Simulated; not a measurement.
With the unnamed program at the LDA level (PAW), BN in the zinc blende structure (F-43m) relaxes to a = 3.580 Å. B has 4 nearest neighbours from 1.55 Å (tetrahedral); N has 4 nearest neighbours from 1.55 Å (tetrahedral). Its formation energy from the elements is -1.52 eV/atom, with no fitted shifts.

The Kohn–Sham gap is 4.39 eV (indirect). The valence maximum lies at Γ and the conduction minimum at X (3 equivalent valleys). Electrons at the band edge weigh 0.30, 0.30, 0.90 mₑ (principal values).

An equation-of-state fit gives a bulk modulus of 401 GPa. The relaxed-ion elastic constants in GPa are C11 = 824, C12 = 190, C44 = 475. The elastic constants imply a Debye temperature near 1930 K. Perturbation theory gives ε∞ = 4.57. Letting the ions move raises it to ε0 = 6.74. Born charges are B +1.88, N -1.88 e. The phonon dispersion is stable (no imaginary branch). Without the LO–TO term the highest mode at Γ lies at 1067 cm^-1.

Measured, for comparison: gap (eV) 6.20 [room temperature; 300 K; as given in arXiv:1206.3780] against 4.39; a (Å) 3.593 [static lattice; 0 K; as given in Tamar Goldzak, Xiao Wang, Hong-Zhou Ye et al., The Journal of Chemical Physics (2022), arXiv:2208.04865] against 3.580; B₀ (GPa) 410 [static lattice; 0 K; as given in Daniel Mejia-Rodriguez, S. B. Trickey, Physical review. B. (2018), arXiv:1807.09216] against 401. The calculation is for a static lattice.

The LDA relaxation kept the symmetry of its start. The references are the lowest solids computed at this level, not always the standard phases (solids in place of the gases).

Potentials: the earlier of the program's two PAW sets. The files were generated under PBE; for other functionals the program regenerates the frozen cores, and for LDA and PBEsol the local potential too.
